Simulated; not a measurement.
Results of r²SCAN+rVV10 (PAW) for chalcopyrite AgGaSe2.

Settings: plane-wave cutoff 560 eV, 8×8×8 k mesh, Fermi–Dirac smearing 0.01 eV, no spin polarisation, scalar-relativistic PAW data made under PBE.

Shape and atoms are relaxed at each volume.

The direct gap at Γ against volume; x = 100 ln(V/24.471 Å³). One gap is withheld.

| V (Å³/atom) | x | gap (eV) |
|---|---|---|
| 23.492 | -4.08 | 0.968 |
| 23.982 | -2.02 | 0.904 |
| 24.471 | 0.00 | 0.845 |
| 24.961 | 1.98 | 0.791 |
| 25.450 | 3.92 | ? |

Q: Fit a straight line to the rows shown, give the volume deformation potential and predict the withheld gap.

A: Means of the 4 rows: x̄ = -1.030, ȳ = 0.8770 eV. Σ(x − x̄)(y − ȳ) = -0.5961 and Σ(x − x̄)² = 20.404, so the slope is -0.0292 eV per unit of x, and dE_g/d ln V = -2.9 eV. At x = 3.92: 0.8770 + (-0.0292) × (3.92 − (-1.030)) = 0.732 eV. The run gives 0.739 eV, 0.007 eV above the line, as the curve bends the same way over all rows.

Measured, for comparison: band gap 1.83 eV (temperature not stated, not corrected to a static lattice, direct or pseudo-direct at Γ; as tabulated in Ghosh et al. (2024), arXiv:2401.16805).

Spin–orbit coupling is not included.

Note: the bulk modulus comes from volumes at which shape and atoms were relaxed.

The program is a first-principles code.
